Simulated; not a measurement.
# SiH₄ (singlet): one geometry, many settings at scale of all distances = 1.288

Aim: run SiH₄ (singlet) at one geometry under a spread of methods and options, and see what each costs and gives.

The runs use an electronic-structure code, Gaussian basis; the settings change from run to run.

13 further runs of the same task are left out: 2 for a known fault of the program, 8 that didn't finish, 3 set aside as unsound or not needed.

## (1) The system

The geometry derives from a PBE0/def2-TZVP stationary point (not a proven minimum). All distances are scaled together.

5 atoms, charge 0, spin multiplicity 1.

Atoms are counted from 1 here; the program's logs count them from 0.

No contacts short enough for the rule that draws bonds.

## (2) BCCD on UHF/6-31G

File in.yaml:

```yaml
crystal:
  periodic: [false, false, false]
  atoms:
    - {symbol: Si, position_ang: [0.000000, 0.000000, 0.000000]}
    - {symbol: H, position_ang: [1.102335, 1.106064, 1.103598]}
    - {symbol: H, position_ang: [-1.107102, -1.100498, 1.104390]}
    - {symbol: H, position_ang: [-1.100893, 1.101929, -1.109160]}
    - {symbol: H, position_ang: [1.105659, -1.107494, -1.098827]}
basis:
  gaussian: {orbitals: 6-31G}
magnetization: {spin_polarized: true, initial_magnetization: 0}
correlation: {method: bccd, electrons: all, diis_vectors: 1}
accuracy: high
output: {forces: true}
```

The run is started by

```console
$ dft run in.yaml --threads 1 --pin off --events-out ev --progress --plain --max-ram 2393MiB
```

Standard output:

```text
Functional definition: HF
  name "HF"
  cite "Fock, Z. Phys. 61, 126 (1930) doi:10.1007/BF01340294"
  parent pbe
  exchange = exact_x
  correlation = 0
474 factors; integrals over basis functions are off by at most 3.0e-9 eV
mean field evaluation 1: about -7919.0391 eV, gradient 4.5e0 eV
mean field evaluation 2: about -7919.0379 eV, gradient 4.5e0 eV
mean field evaluation 4: about -7919.3057 eV, gradient 3.6e-1 eV
mean field evaluation 8: about -7919.3078 eV, gradient 1.3e-7 eV
mean field evaluation 16: about -7919.3083 eV, gradient 6.9e-3 eV
mean field evaluation 32: about -7919.3056 eV, gradient 2.5e-1 eV
mean field -7919.30780493 eV, -291.0291939316 hartree, gradient 1.5e-8 eV, S^2 0.000000; 3 other end points of the search recorded, 0 dependent functions left out
reference -7919.30780493 eV, -291.0291939316 hartree; 9, 9 occupied and 12, 12 virtual orbitals, 474 factors
second order -2.31341961 eV of doubles, -0.00000000 eV of singles
cycle   1  -2.94101053 eV  change   -6.3e-1 eV  update   8.7e-2
cycle   2  -3.35561820 eV  change   -4.1e-1 eV  update   3.9e-2
cycle   3  -3.36397110 eV  change   -8.4e-3 eV  update   4.1e-3
cycle   4  -3.36631692 eV  change   -2.3e-3 eV  update   1.7e-3
cycle   5  -3.36633791 eV  change   -2.1e-5 eV  update   8.2e-4
cycle   6  -3.36590114 eV  change    4.4e-4 eV  update   3.6e-4
cycle   7  -3.36550712 eV  change    3.9e-4 eV  update   1.2e-4
cycle   8  -3.36536273 eV  change    1.4e-4 eV  update   4.3e-5
cycle   9  -3.36530137 eV  change    6.1e-5 eV  update   1.9e-5
cycle  10  -3.36527994 eV  change    2.1e-5 eV  update   1.0e-5
cycle  11  -3.36527256 eV  change    7.4e-6 eV  update   5.6e-6
cycle  12  -3.36527375 eV  change   -1.2e-6 eV  update   2.6e-6
cycle  13  -3.36527529 eV  change   -1.5e-6 eV  update   9.7e-7
cycle  14  -3.36527614 eV  change   -8.5e-7 eV  update   3.4e-7
cycle  15  -3.36527635 eV  change   -2.1e-7 eV  update   1.5e-7
cycle  16  -3.36527647 eV  change   -1.1e-7 eV  update   7.8e-8
cycle  17  -3.36527644 eV  change    3.0e-8 eV  update   4.5e-8
cycle  18  -3.36527640 eV  change    4.1e-8 eV  update   3.1e-8
cycle  19  -3.36527568 eV  change    7.2e-7 eV  update   1.6e-7
cycle  20  -3.36527538 eV  change    2.9e-7 eV  update   6.5e-8
cycle  21  -3.36527531 eV  change    7.6e-8 eV  update   2.3e-8
cycle  22  -3.36527530 eV  change    9.7e-9 eV  update   9.1e-9
cycle  23  -3.36527530 eV  change   -2.9e-9 eV  update   4.0e-9
cycle  24  -3.36527531 eV  change   -4.0e-9 eV  update   1.4e-9
cycle  25  -3.36527531 eV  change   -1.9e-9 eV  update  5.5e-10
cycle  26  -3.36527531 eV  change  -6.8e-10 eV  update  2.7e-10
the calculation of the forces begins
Total energy: -7922.67308024 eV, -291.1528655181 hartree
Atom 0 at     0.000000     0.000000     0.000000 Å, force    -0.000000     0.000000     0.000002 eV/Å
Atom 1 at     1.102335     1.106064     1.103598 Å, force    -1.604214    -1.609640    -1.606052 eV/Å
Atom 2 at    -1.107102    -1.100498     1.104390 Å, force     1.611151     1.601541    -1.607205 eV/Å
Atom 3 at    -1.100893     1.101929    -1.109160 Å, force     1.602115    -1.603623     1.614146 eV/Å
Atom 4 at     1.105659    -1.107494    -1.098827 Å, force    -1.609052     1.611723     1.599109 eV/Å
Dipole moment:     0.000000    -0.000000    -0.000000 e Å
```

Run time: 1.2 s. Hardware: 1 thread of Intel Xeon 6975P-C, shared host.

From the report: ⟨S²⟩ of the determinant 0.000 (pure singlet: 0.00); correlation -3.3653 eV; largest double amplitude 0.08.

## (3) CISD/def2-SVPD

in.yaml: that of step 2 with these lines changed.

```diff
@@ -9,6 +9,4 @@
 basis:
-  gaussian: {orbitals: 6-31G}
-magnetization: {spin_polarized: true, initial_magnetization: 0}
-correlation: {method: bccd, electrons: all, diis_vectors: 1}
-accuracy: high
-output: {forces: true}
+  gaussian: {orbitals: def2-SVPD}
+correlation: {active_space: {ras: {orbitals: [4, 0, 47], electrons: 8, max_holes: 2, max_particles: 2}, fixed_orbitals: true}}
+scf: {lower_state_search: full}
```

Same command.

Standard output:

```text
Functional definition: HF
  name "HF"
  cite "Fock, Z. Phys. 61, 126 (1930) doi:10.1007/BF01340294"
  parent pbe
  exchange = exact_x
  correlation = 0
546 factors; integrals over basis functions are off by at most 1.1e-3 eV
mean field evaluation 1: about -7917.8956 eV, gradient 8.8e0 eV
mean field evaluation 2: about -7917.8953 eV, gradient 8.8e0 eV
mean field evaluation 4: about -7918.4027 eV, gradient 7.9e-1 eV
mean field evaluation 8: about -7918.4063 eV, gradient 1.7e-5 eV
mean field -7918.40630931 eV, -290.9960645786 hartree, gradient 2.6e-6 eV, S^2 0.000000; 0 other end points of the search recorded, 0 dependent functions left out
reference -7918.40630931 eV, -290.9960645786 hartree; 9, 9 occupied and 47, 47 virtual orbitals, 546 factors
state -7922.67814714 eV, -291.1530517233 hartree
Total energy: -7922.67814714 eV, -291.1530517233 hartree
```

Run time: 0.66 s. Hardware: 1 thread of Intel Xeon 6975P-C, shared host.

From the report: 12,557 determinants.

## (4) CCSD(T)/6-31G

in.yaml: that of step 3 with these lines changed.

```diff
@@ -9,4 +9,6 @@
 basis:
-  gaussian: {orbitals: def2-SVPD}
-correlation: {active_space: {ras: {orbitals: [4, 0, 47], electrons: 8, max_holes: 2, max_particles: 2}, fixed_orbitals: true}}
-scf: {lower_state_search: full}
+  gaussian: {orbitals: 6-31G}
+magnetization: {spin_polarized: true, initial_magnetization: 0}
+hamiltonian: {xc: {name: PBE0}}
+correlation: {method: ccsd_t, electrons: all}
+output: {forces: true}
```

Launched as before.

Standard output:

```text
Functional definition: PBE0
  name "PBE0"
  cite "Adamo & Barone, J. Chem. Phys. 110, 6158 (1999) doi:10.1063/1.478522"
  cite "Perdew, Burke & Ernzerhof, Phys. Rev. Lett. 77, 3865 (1996) doi:10.1103/PhysRevLett.77.3865"
  parent pbe
  parameter a = 0.25
  parameter kappa = 0.804
  parameter beta = 0.06672455060314922
  exchange = (1 - a)*pbe_x(kappa = kappa, mu = beta*pi^2/3) + a*exact_x
  correlation = pbe_c(beta = beta)
268 factors; integrals over basis functions are off by at most 1.9e-4 eV
mean field evaluation 1: about -7933.8995 eV, gradient 2.3e0 eV
mean field evaluation 2: about -7933.9265 eV, gradient 2.2e0 eV
mean field evaluation 4: about -7933.9738 eV, gradient 2.4e-1 eV
mean field evaluation 8: about -7933.9745 eV, gradient 7.1e-4 eV
mean field -7933.97452316 eV, -291.5681858850 hartree, gradient 4.3e-6 eV, S^2 0.000000; 0 other end points of the search recorded, 0 dependent functions left out
reference -7919.11974062 eV, -291.0222826956 hartree; 9, 9 occupied and 12, 12 virtual orbitals, 268 factors
second order -2.42674219 eV of doubles, -0.17901840 eV of singles
cycle   1  -3.15718200 eV  change   -5.7e-1 eV  update   8.3e-2
cycle   2  -3.53547506 eV  change   -3.8e-1 eV  update   3.8e-2
cycle   3  -3.54267515 eV  change   -7.2e-3 eV  update   4.5e-3
cycle   4  -3.54642562 eV  change   -3.8e-3 eV  update   2.0e-3
cycle   5  -3.54717032 eV  change   -7.4e-4 eV  update   9.4e-4
cycle   6  -3.54692159 eV  change    2.5e-4 eV  update   2.5e-4
cycle   7  -3.54712502 eV  change   -2.0e-4 eV  update   4.6e-5
cycle   8  -3.54712854 eV  change   -3.5e-6 eV  update   1.1e-5
cycle   9  -3.54712218 eV  change    6.4e-6 eV  update   2.5e-6
cycle  10  -3.54712476 eV  change   -2.6e-6 eV  update   4.5e-7
perturbative correction -0.08403717 eV, -0.0030883090 hartree
the calculation of the forces begins
mean field evaluation 16: about -7933.9497 eV, gradient 1.8e-1 eV
Total energy: -7922.75090255 eV, -291.1557254353 hartree
Atom 0 at     0.000000     0.000000     0.000000 Å, force    -0.000000    -0.000000     0.000002 eV/Å
Atom 1 at     1.102335     1.106064     1.103598 Å, force    -1.569883    -1.575193    -1.571681 eV/Å
Atom 2 at    -1.107102    -1.100498     1.104390 Å, force     1.576671     1.567267    -1.572809 eV/Å
Atom 3 at    -1.100893     1.101929    -1.109160 Å, force     1.567829    -1.569304     1.579602 eV/Å
Atom 4 at     1.105659    -1.107494    -1.098827 Å, force    -1.574617     1.577230     1.564887 eV/Å
Dipole moment:     0.000000     0.000000    -0.000000 e Å
```

It took 0.99 s on 1 thread of Intel Xeon 6975P-C, shared host.

From the report: ⟨S²⟩ of the determinant 0.000 (pure singlet: 0.00); correlation -3.6312 eV; T1 0.010; largest double amplitude 0.08. The orbitals are Kohn-Sham ones, so correlation energy and T1 don't compare with those on Hartree-Fock orbitals.

## (5) BCCD(T)/aug-cc-pVDZ

in.yaml: that of step 4 with these lines changed.

```diff
@@ -9,6 +9,6 @@
 basis:
-  gaussian: {orbitals: 6-31G}
-magnetization: {spin_polarized: true, initial_magnetization: 0}
-hamiltonian: {xc: {name: PBE0}}
-correlation: {method: ccsd_t, electrons: all}
+  gaussian: {orbitals: aug-cc-pVDZ}
+magnetization: {spin_polarized: false}
+hamiltonian: {xc: {name: r2SCAN}}
+correlation: {method: bccd_t, electrons: outside_noble_gas}
 output: {forces: true}
```

Same command.

Standard output:

```text
Functional definition: r2SCAN
  name "r2SCAN"
  cite "Furness, Kaplan, Ning, Perdew & Sun, J. Phys. Chem. Lett. 11, 8208 (2020) doi:10.1021/acs.jpclett.0c02405"
  cite "Furness, Kaplan, Ning, Perdew & Sun, J. Phys. Chem. Lett. 11, 9248 (2020) doi:10.1021/acs.jpclett.0c03077"
  parent r2scan
  parameter k0 = 0.174
  parameter k1 = 0.065
  parameter a1 = 4.9479
  exchange = r2scan_x(k0 = k0, k1 = k1, a1 = a1)
  correlation = r2scan_c
612 factors; integrals over basis functions are off by at most 9.7e-4 eV
mean field evaluation 1: about -7937.5938 eV, gradient 5.9e0 eV
mean field evaluation 2: about -7937.5895 eV, gradient 5.9e0 eV
mean field evaluation 4: about -7937.7320 eV, gradient 1.5e0 eV
mean field evaluation 8: about -7937.7416 eV, gradient 5.9e-4 eV
mean field -7937.74158709 eV, -291.7066229311 hartree, gradient 2.0e-6 eV, S^2 0.000000; 0 other end points of the search recorded, 0 dependent functions left out
5 core orbitals not correlated: weight in the atoms' cores, before any rotation towards them, 1.000 or more for the frozen orbitals, at most 0.000 for the correlated occupied ones
reference -7920.57408131 eV, -291.0757287303 hartree; 4, 4 occupied and 54, 54 virtual orbitals, 612 factors
second order -3.83598309 eV of doubles, -0.24367796 eV of singles
cycle   1  -4.68530612 eV  change   -6.1e-1 eV  update   7.6e-2
cycle   2  -4.96147927 eV  change   -2.8e-1 eV  update   3.0e-2
cycle   3  -5.01283722 eV  change   -5.1e-2 eV  update   9.0e-3
cycle   4  -5.01355513 eV  change   -7.2e-4 eV  update   2.3e-3
cycle   5  -5.01341603 eV  change    1.4e-4 eV  update   6.5e-4
cycle   6  -5.01334206 eV  change    7.4e-5 eV  update   2.6e-4
cycle   7  -5.01332865 eV  change    1.3e-5 eV  update   9.2e-5
cycle   8  -5.01335542 eV  change   -2.7e-5 eV  update   2.6e-5
cycle   9  -5.01334631 eV  change    9.1e-6 eV  update   8.1e-6
perturbative correction -0.15555013 eV, -0.0057163619 hartree
the calculation of the forces begins
mean field evaluation 16: about -7920.5748 eV, gradient 1.0e1 eV
Total energy: -7925.74297776 eV, -291.2656821711 hartree
Atom 0 at     0.000000     0.000000     0.000000 Å, force     0.000000    -0.000000     0.000002 eV/Å
Atom 1 at     1.102335     1.106064     1.103598 Å, force    -1.798348    -1.804431    -1.800408 eV/Å
Atom 2 at    -1.107102    -1.100498     1.104390 Å, force     1.806124     1.795351    -1.801700 eV/Å
Atom 3 at    -1.100893     1.101929    -1.109160 Å, force     1.795995    -1.797685     1.809481 eV/Å
Atom 4 at     1.105659    -1.107494    -1.098827 Å, force    -1.803771     1.806765     1.792625 eV/Å
Dipole moment:     0.000000    -0.000000    -0.000000 e Å
```

Run time: 3.4 s. Hardware: 1 thread of Intel Xeon 6975P-C, shared host; peak memory 0.25 GiB.

From the report: correlation -5.1689 eV; largest double amplitude 0.04.

## (6) CCSDT(Q)/B on UHF/STO-3G

in.yaml: that of step 5 with these lines changed.

```diff
@@ -9,6 +9,5 @@
 basis:
-  gaussian: {orbitals: aug-cc-pVDZ}
-magnetization: {spin_polarized: false}
-hamiltonian: {xc: {name: r2SCAN}}
-correlation: {method: bccd_t, electrons: outside_noble_gas}
+  gaussian: {orbitals: STO-3G}
+magnetization: {spin_polarized: true, initial_magnetization: 0}
+correlation: {method: ccsdt_q_b, electrons: all}
 output: {forces: true}
```

Launched as before.

Standard output:

```text
Functional definition: HF
  name "HF"
  cite "Fock, Z. Phys. 61, 126 (1930) doi:10.1007/BF01340294"
  parent pbe
  exchange = exact_x
  correlation = 0
200 factors; integrals over basis functions are off by at most 2.4e-8 eV
mean field evaluation 1: about -7825.2753 eV, gradient 9.6e0 eV
mean field evaluation 2: about -7825.2546 eV, gradient 9.6e0 eV
mean field evaluation 4: about -7826.3069 eV, gradient 6.7e-1 eV
mean field evaluation 8: about -7826.3127 eV, gradient 2.3e-5 eV
mean field evaluation 16: about -7826.3127 eV, gradient 6.5e-4 eV
mean field evaluation 32: about -7826.2706 eV, gradient 6.0e-1 eV
mean field -7826.31269623 eV, -287.6116867211 hartree, gradient 8.7e-7 eV, S^2 0.000000; 5 other end points of the search recorded, 0 dependent functions left out
reference -7826.31269623 eV, -287.6116867211 hartree; 9, 9 occupied and 4, 4 virtual orbitals, 200 factors
second order -2.49699049 eV of doubles, -0.00000000 eV of singles
cycle   1  -3.34954489 eV  change   -8.5e-1 eV  update   1.1e-1
cycle   2  -4.03407886 eV  change   -6.8e-1 eV  update   5.0e-2
cycle   3  -4.04505586 eV  change   -1.1e-2 eV  update   7.3e-3
cycle   4  -4.06253288 eV  change   -1.7e-2 eV  update   3.5e-3
cycle   5  -4.06524417 eV  change   -2.7e-3 eV  update   1.1e-3
cycle   6  -4.06313182 eV  change    2.1e-3 eV  update   4.6e-4
cycle   7  -4.06302467 eV  change    1.1e-4 eV  update   1.1e-4
cycle   8  -4.06297787 eV  change    4.7e-5 eV  update   3.8e-5
cycle   9  -4.06294288 eV  change    3.5e-5 eV  update   1.2e-5
cycle  10  -4.06295877 eV  change   -1.6e-5 eV  update   4.2e-6
cycle  11  -4.06295220 eV  change    6.6e-6 eV  update   1.6e-6
cycle  12  -4.06295212 eV  change    8.4e-8 eV  update   2.6e-7
cycle  13  -4.06295211 eV  change    6.7e-9 eV  update   9.5e-8
perturbative correction -0.00477425 eV, -0.0001754504 hartree
the calculation of the forces begins
Total energy: -7830.38042259 eV, -287.7611729076 hartree
Atom 0 at     0.000000     0.000000     0.000000 Å, force    -0.000000     0.000000     0.000002 eV/Å
Atom 1 at     1.102335     1.106064     1.103598 Å, force    -2.660858    -2.669859    -2.663906 eV/Å
Atom 2 at    -1.107102    -1.100498     1.104390 Å, force     2.672364     2.656424    -2.665819 eV/Å
Atom 3 at    -1.100893     1.101929    -1.109160 Å, force     2.657378    -2.659879     2.677333 eV/Å
Atom 4 at     1.105659    -1.107494    -1.098827 Å, force    -2.668884     2.673313     2.652391 eV/Å
Dipole moment:     0.000000    -0.000000    -0.000000 e Å
```

Wall time 21 s (1 thread of Intel Xeon 6975P-C, shared host); peak memory 0.84 GiB.

From the report: ⟨S²⟩ of the determinant 0.000 (pure singlet: 0.00); correlation -4.0677 eV; T1 0.005; largest double amplitude 0.11.

## (7) The runs in one table

| level | correlated | functions | energy (eV) | time |
| --- | --- | --- | --- | --- |
| BCCD on UHF/6-31G | all | 21 | -7922.6731 | 1.2 s |
| CISD/def2-SVPD | outside noble gas | 56 | -7922.6781 | 0.66 s |
| CCSD(T)/6-31G (on PBE0 orbitals) | all | 21 | -7922.7509 | 0.99 s |
| BCCD(T)/aug-cc-pVDZ (on r2SCAN orbitals) | outside noble gas | 63 | -7925.7430 | 3.4 s |
| CCSDT(Q)/B on UHF/STO-3G | all | 13 | -7830.3804 | 21 s |

## (8) Results

| quantity | value |
| --- | --- |
| runs | 5 |
| quickest | CISD/def2-SVPD, 0.66 s |
| slowest | CCSDT(Q)/B on UHF/STO-3G, 21 s |

What this shows: Total energies in different bases, with other cores or another treatment of relativity can't be set against each other. CCSDT(Q)/B on UHF/STO-3G took 31 times as long as CISD/def2-SVPD; the jobs differ in more than the method.
